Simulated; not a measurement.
In the unnamed program at the PBEsol level (PAW), YN in the rock salt structure (Fm-3m) relaxes to a = 4.856 Å. Y has 6 nearest neighbours from 2.43 Å (octahedral); N has 6 nearest neighbours from 2.43 Å (octahedral). Its formation energy from the elements is -1.84 eV/atom, with no fitted shifts.

It is gapped at this level: 0.07 eV (indirect). The valence maximum lies at Γ and the conduction minimum at X (3 equivalent valleys). The screened hybrid HSE06 puts the gap at 1.05 eV. Electrons at the band edge weigh 0.084, 0.084, 1.3 mₑ (principal values).

The bulk modulus is 171 GPa.

Measured, for comparison: a (Å) 4.877 [temperature not stated; as given in G. Soto, M.G. Moreno-Armenta, A. Reyes-Serrato, Computational Materials Science (2007), arXiv:cond-mat/0703568] against 4.856; ΔH_f (eV/atom) -1.55 [room temperature; 298 K; as given in Rico Friedrich, Stefano Curtarolo, The Journal of Chemical Physics (2024), arXiv:2310.18187] against -1.84. The calculation is for a static lattice.

Symmetry was held in the PBEsol relaxation. No spin polarisation was allowed. The references are the lowest solids computed at this level, not always the standard phases (solids in place of the gases). Spin–orbit coupling is left out wherever it is not named.

Potentials: the later of the program's two PAW sets.
